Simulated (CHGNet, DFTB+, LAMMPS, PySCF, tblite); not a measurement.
Diamond-structure Si, cohesive energy

Reference value: 4.68 ± 0.08 eV/atom (measured, from 0 K enthalpies of formation; zero-point vibration energy (9/8 kB θD) added; as tabulated in Csonka et al. (2009), arXiv:0903.4037).

Q: What do Stillinger–Weber Si.sw, DFTB cp2k-nonscc-sid, IPEA1-xTB, CHGNet-r²SCAN, PBE, Hartree–Fock, MP2 give, and how far is each from the reference?

A: 
| level (code) | value (eV/atom) | cell (Å³/atom) | error (eV/atom) |
|---|---|---|---|
| Stillinger–Weber Si.sw (LAMMPS) | 4.34 | 20.02 | -0.34 |
| DFTB cp2k-nonscc-sid (DFTB+) | 5.11 | 19.59 | +0.43 |
| IPEA1-xTB (tblite) | 7.47 | 20.75 | +2.79 |
| CHGNet-r²SCAN (CHGNet) | 4.59 | 20.14 | -0.09 |
| PBE (PySCF) | 4.47 ± 0.07 | 20.50 | -0.21 |
| Hartree–Fock (PySCF) | 3.05 ± 0.1 | 20.63 | -1.63 |
| MP2 (PySCF) | 5.11 ± 0.1 | 19.41 | +0.43 |

Leaving aside Stillinger–Weber Si.sw, DFTB cp2k-nonscc-sid, IPEA1-xTB, CHGNet-r²SCAN, which can be fitted to such values or carry a doubt: Closest of these to the reference: PBE (-0.21 eV/atom). Hartree–Fock (-1.63 eV/atom) lies farthest from it.

A ± on a computed value is a rough bar: the spread of its extrapolation, a floor set from checks against published values, or a statistical error. DFTB cp2k-nonscc-sid, IPEA1-xTB: the free atoms are run in the same model without spin. DFTB cp2k-nonscc-sid: this tight-binding set is not self-consistent in the charges. IPEA1-xTB: this parameter set was refitted to ionisation energies, not structures. IPEA1-xTB: the run uses a supercell at the zone centre in place of a k mesh. CHGNet-r²SCAN: free atoms can lie outside what these potentials were trained on. Each level is taken at its own relaxed cell.

Empirical potentials (Stillinger–Weber Si.sw) are fitted to chosen data, which need not cover the solid at hand: agreement can be built in, and what lay outside the fit can be far off. Machine-learned potentials (CHGNet-r²SCAN) are trained on DFT data, which may include these solids.

Differences are worked out from the printed values.
